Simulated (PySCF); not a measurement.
# `C=CC`: ΔSCF against reference XPS values

What was measured (core binding energies): C 1s of C1 290.23 eV [1]; C 1s of C1 290.25 eV [2]; C 1s of C2 290.73 eV [2]; C 1s of C2 290.76 eV [1]; C 1s of C3 290.81 eV [2]; C 1s of C3 290.86 eV [1]. Sources and the comparison follow the method.

C₃H₆.
Atom-mapped SMILES: `[CH2:1]=[CH:2][CH3:3]`

Method used: PySCF 2.14.0, delta-SCF UKS SCAN, pcX-3 on the ionised atom, pcseg-2 elsewhere, spin-free X2C. These are vertical core ionisation energies against the vacuum level, from separate self-consistent calculations with and without the core hole.

```
atom           environment  level  this calculation (eV)  reference (eV)  difference (eV)  source
  C1  terminal =CH2 carbon   C 1s                 290.05          290.23            -0.18     [1]
  C1  terminal =CH2 carbon   C 1s                 290.05          290.25            -0.20     [2]
  C2      alkene CH carbon   C 1s                 290.56          290.73            -0.17     [2]
  C2      alkene CH carbon   C 1s                 290.56          290.76            -0.20     [1]
  C3        allylic carbon   C 1s                 290.77          290.81            -0.04     [2]
  C3        allylic carbon   C 1s                 290.77          290.86            -0.09     [1]
```

[1] measured, gas; Wang, Chong, Molecules 2025, 30, 2887 (The role of exchange energy in modeling core-electron binding energies of strongly polar bonds) Note: vertical.
[2] measured, gas; Chong, Molecules 2021, 26, 1947 (electron spectra of vapor-phase indole and four azaindoles)

**Question.** How well does this level of theory reproduce the measurements here?

**Answer.** Over the 6 different measured values (3 distinct lines) the mean signed difference is -0.15 eV, the mean unsigned one 0.15 eV and the largest 0.20 eV. The calculation is vertical and has no vibrational structure, and measured positions depend on the energy calibration.

Lowest listed C 1s: C1, bonded to C (double bond) and 2 H. Highest, 0.72 eV above it: C3, bonded to C and 3 H. The widest gap between neighbouring values is 0.51 eV, between 290.05 and 290.56 eV.

Isolated species at its PBE0-D3(BJ)/def2-TZVP geometry, gas phase.

The run took 29 s of wall time on one thread of an Arm Neoverse V1, no GPU, shared host with 32 logical CPUs at a one-minute load of 11, and the process peaked at 0.86 GiB of memory.
